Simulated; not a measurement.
We consider zinc-blende HgS (metastable phase), described by LC-ωPBE (PAW).

Run with plane-wave cutoff 460 eV, 8×8×8 k mesh, Fermi–Dirac smearing 0.01 eV, scalar-relativistic PAW data made under PBE.

Computed at the level's own relaxed cell.

Question: What does this level give for the pressure derivative B′ of the bulk modulus, band gap and equilibrium volume per atom?

Answer: 
- pressure derivative B′ of the bulk modulus: 4.6
- band gap: 5.02 eV (on the SCF k mesh)
- equilibrium volume per atom: 24.72 Å³/atom

Measured, for comparison: equilibrium volume per atom 24.91 Å³/atom (295 K, no zero-point or thermal correction; as tabulated in Cardona et al. (2009), arXiv:0908.2634). Computed (rounded) less measured: equilibrium volume per atom -0.8 %. A static lattice is as a rule a little smaller and stiffer than an uncorrected measurement, which narrows the difference in the equilibrium volume per atom and would widen misses of the other sign.

Spin–orbit coupling is not included.

Computed values are for the static lattice.

Computing time: around 15 core-minutes (rough).
